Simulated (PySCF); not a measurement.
**C₅H₁₀O: NMR shifts**

Wanted: the NMR shifts of C₅H₁₀O (`CCCCC=O`), by calculation.

Programs: PySCF 2.14.0, with density-fitted response routines of our own. Each step states its level of theory. These are calculated values for one molecule in the gas phase, unless marked as measured. Atoms are numbered from 0 throughout.

**What was measured.**

From Pretsch, Buehlmann, Badertscher, Structure Determination of Organic Compounds, 4th ed. (2009), for a solution: ¹H shift of H13, H14 against TMS 2.42 ppm; ¹H shift of H11, H12 against TMS 1.59 ppm; ¹H shift of H9, H10 against TMS 1.35 ppm; ¹H shift of H6, H7, H8 against TMS 0.93 ppm.

The results are compared with them further down.

## 1. The molecule as given

16 atoms, charge 0, multiplicity 1; geometry from: GFN2-xTB.

Bonds of the start (Å): C0–C1 1.52, C1–C2 1.53, C2–C3 1.53, C3–C4 1.50, C4–O5 1.20, C0–H6 1.09, C0–H7 1.09, C0–H8 1.09, C1–H9 1.09, C1–H10 1.09, C2–H11 1.09, C2–H12 1.09, C3–H13 1.09, C3–H14 1.09, C4–H15 1.11.

## 2. NMR shieldings: PBE0/pcSseg-1

What the job is given:

```
{"job": {"kind": "nmr", "xc": "PBE0", "basis": "pcSseg-1"}, "charge": 0, "multiplicity": 1}
C     -2.370979     0.267777    -0.189816
C     -1.112354    -0.286073     0.465734
C      0.149624     0.195588    -0.243500
C      1.415829    -0.353648     0.405722
C      2.668726     0.106025    -0.277501
O      2.723939     0.822841    -1.235447
H     -2.364776     1.355057    -0.167598
H     -3.260054    -0.081155     0.329928
H     -2.431913    -0.052209    -1.227413
H     -1.081092     0.025798     1.512554
H     -1.144224    -1.378165     0.446838
H      0.125398    -0.113558    -1.290112
H      0.188240     1.286352    -0.227389
H      1.478559    -0.049846     1.454991
H      1.414487    -1.447784     0.395809
H      3.592993    -0.288056     0.194837
```

Method: GIAO PBE0/pcSseg-1 NMR shielding, non-relativistic, gas phase.

Output:

```text
coarse grid: 12720 points
cycle   1  E = -271.2362082459  dE =  6.181e-01  |g| = 7.885e-01  |ddm| = 3.349e+00
cycle   2  E = -270.8689078434  dE =  3.673e-01  |g| = 1.583e+00  |ddm| = 2.369e+00
cycle   3  E = -271.3622692551  dE = -4.934e-01  |g| = 1.558e-01  |ddm| = 1.835e+00
cycle   4  E = -271.3675484968  dE = -5.279e-03  |g| = 5.776e-02  |ddm| = 1.687e-01
cycle   5  E = -271.3683039933  dE = -7.555e-04  |g| = 9.231e-03  |ddm| = 5.353e-02
cycle   6  E = -271.3683211292  dE = -1.714e-05  |g| = 3.420e-03  |ddm| = 8.757e-03
cycle   7  E = -271.3683236215  dE = -2.492e-06  |g| = 7.769e-04  |ddm| = 3.874e-03
final grid: 120968 points
cycle   8  E = -271.4152852795  dE = -2.652e-05  |g| = 1.236e-02  |ddm| = 2.661e-02
cycle   9  E = -271.4152236749  dE =  6.160e-05  |g| = 2.188e-02  |ddm| = 2.566e-02
cycle  10  E = -271.4153159471  dE = -9.227e-05  |g| = 2.835e-03  |ddm| = 1.777e-02
cycle  11  E = -271.4153176712  dE = -1.724e-06  |g| = 1.499e-04  |ddm| = 2.282e-03
cycle  12  E = -271.4153176751  dE = -3.963e-09  |g| = 8.865e-05  |ddm| = 2.826e-04
cycle  13  E = -271.4153176770  dE = -1.864e-09  |g| = 1.475e-05  |ddm| = 8.536e-05
cycle  14  E = -271.4153176770  dE = -4.798e-11  |g| = 3.641e-06  |ddm| = 1.436e-05
converged SCF energy = -271.4153176770

GIAO shielding tensors (ppm)
atom      isotropic    diamagn.    paramagn.     s11        s22        s33       span
  0 C      169.815     245.842     -76.027    158.224    163.720    187.500     29.276
  1 C      159.695     248.057     -88.363    149.351    158.092    171.641     22.290
  2 C      158.606     250.491     -91.885    148.691    154.567    172.558     23.867
  3 C      135.228     253.538    -118.310    103.913    124.231    177.540     73.626
  4 C      -19.029     244.171    -263.199   -116.798    -35.825     95.537    212.334
  5 O     -355.517     402.283    -757.800   -994.091   -453.306    380.844   1374.935
  6 H       30.711      29.760       0.951     26.712     28.852     36.569      9.857
  7 H       30.432      28.066       2.366     25.716     27.804     37.775     12.058
  8 H       30.705      29.769       0.936     26.711     28.830     36.573      9.862
  9 H       30.515      32.243      -1.729     25.611     30.300     35.633     10.022
 10 H       30.516      32.261      -1.745     25.625     30.294     35.630     10.005
 11 H       30.217      33.828      -3.611     25.865     30.175     34.611      8.747
 12 H       30.234      33.815      -3.581     25.897     30.182     34.622      8.724
 13 H       29.320      31.947      -2.627     26.195     28.235     33.529      7.334
 14 H       29.325      31.965      -2.640     26.210     28.242     33.524      7.314
 15 H       21.496      25.074      -3.579     19.145     19.651     25.691      6.546
```

It took 16 s on 1 thread, shared host.

The references, computed at this level on geometries of the same kind, shield at (ppm): ¹H TMS 31.72, ¹³C TMS 186.9, ¹⁷O H2O 336.1. Their shielding less the atom's gives the shift. The references are single molecules in the gas phase, so shifts against H2O, NH3, PH3, H3PO4 or CFCl3 are not on the usual liquid scales and can be off by tens of ppm. Atoms listed in one row are averaged.

```csv
atoms,environment,σ (ppm),δ (ppm),δ scaled to CDCl3,measured
C4,aldehyde carbonyl carbon,-19.0,206.0,199.1,–
C3,sp3 CH2 α to a carbonyl,135.2,51.7,48.5,–
C2,sp3 CH2,158.6,28.3,25.7,–
C1,sp3 CH2,159.7,27.2,24.7,–
C0,methyl carbon,169.8,17.1,14.8,–
H15,hydrogen on an aldehyde carbonyl carbon,21.50,10.22,9.74,–
"H13, H14",hydrogen on an sp3 CH2 α to a carbonyl,29.32,2.39,2.36,2.42
"H11, H12",hydrogen on an sp3 CH2,30.23,1.49,1.51,1.59
"H9, H10",hydrogen on an sp3 CH2,30.52,1.20,1.24,1.35
"H6, H7, H8",hydrogen on a methyl carbon,30.62,1.10,1.14,0.93
O5,aldehyde oxygen,-355.5,691.6,–,–
```

The scaled column applies a straight-line fit of computed shieldings to shifts measured in CDCl3 (root-mean-square error 0.16 ppm for H, 1.9 ppm for C).

Measured data from: solution, not stated per compound (mostly CDCl3 or CCl4); Pretsch, Buehlmann, Badertscher, Structure Determination of Organic Compounds, 4th ed. (2009), against TMS.

The run also stored atomic charges by several schemes (e):

```csv
atoms,Mulliken,IAO,Hirshfeld,ESP fit
C0,-0.25,-0.42,-0.12,-0.40
C1,-0.28,-0.25,-0.06,0.14
C2,-0.25,-0.25,-0.07,0.15
C3,-0.29,-0.31,-0.07,-0.24
C4,0.25,0.27,0.14,0.57
O5,-0.35,-0.39,-0.22,-0.50
```

Mayer bond orders: C0–C1 1.07, C1–C2 1.03, C2–C3 1.02, C3–C4 1.00, C4–O5 2.04.

## 3. Results

| quantity | value |
| --- | --- |
| ¹³C shifts against TMS (PBE0/pcSseg-1) | 206.0, 51.7, 28.3, 27.2, 17.1 ppm |
| ¹H shifts against TMS (PBE0/pcSseg-1, means over atoms taken as alike) | 10.22, 2.39, 1.49, 1.20, 1.10 ppm |
| ¹⁷O shifts against H2O (PBE0/pcSseg-1) | 691.6 ppm |
| measured, and computed on the same scale | H13 δ 2.42, 2.39; H11 δ 1.59, 1.49; H9 δ 1.35, 1.20; H6 δ 0.93, 1.10 ppm |

**Reading.** C4 (aldehyde carbonyl carbon) lies farthest downfield among carbon, at 206.0 ppm; low-lying n→π* states of the double bond to the heteroatom give a large paramagnetic term (-263 ppm). H15 (hydrogen on an aldehyde carbonyl carbon) lies farthest downfield among hydrogen, at 10.22 ppm; deshielded by the polar, anisotropic C=O bond. At PBE0/pcSseg-1: The largest span, 1375 ppm, is at O5, where the paramagnetic term is -758 ppm. Against the measured ¹H shifts the unscaled results are off by 0.11 ppm on average (signed mean -0.03, 4 signals). Vibration, temperature and solvent are missing from the calculation, and it holds one conformer, so part of the miss against the measured shifts is not the functional's.
